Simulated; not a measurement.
According to DFT-PBEsol with PAW potentials, BaZrO$_{3}$ in the cubic perovskite structure (Pm-3m) relaxes to a = 4.181 Å. Ba has 12 nearest neighbours from 2.96 Å (cuboctahedral); Zr has 6 nearest neighbours from 2.09 Å (octahedral). Against the elements it lies at -3.34 eV/atom, with no fitted shifts.

The Kohn–Sham gap is 3.17 eV (indirect). The valence maximum lies on the R–M line, 3 % of the way from R and the conduction minimum at Γ. HSE06 on the same cell gives 4.73 eV. Gap from PBEsol with spin–orbit coupling: 3.14 eV.

The bulk modulus is 163 GPa. The relaxed-ion elastic constants in GPa are C11 = 323, C12 = 82.6, C44 = 85.3. The elastic constants imply a Debye temperature near 534 K. Perturbation theory gives ε∞ = 4.93. Born charges are O -2.95, Ba +2.75, Zr +6.10 e.

Measured, for comparison: gap (eV) 5.30 [optical gap; temperature not stated; as given in Woong-Jhae Lee, Hyung Joon Kim, Jeonghun Kang et al., Annual Review of Materials Research (2017), arXiv:1707.09778] against 3.17 (3.14 with spin–orbit coupling); HSE06 4.73; a (Å) 4.191 [temperature not stated; as given in arXiv:1010.1170] against 4.181; B₀ (GPa) 189 [temperature not stated; as given in M. Sepliarsky, R. Machado, S. Tinte et al., Physical review. B. (2023), arXiv:2212.03924] against 163. The calculation is for a static lattice.

Symmetry was held in the PBEsol relaxation. No spin polarisation was allowed. The references are the lowest solids computed at this level, not always the standard phases (solids in place of the gases). Scalar-relativistic: spin–orbit coupling is off unless named, which matters more the heavier the elements.

Potentials: the later of the program's two PAW sets.
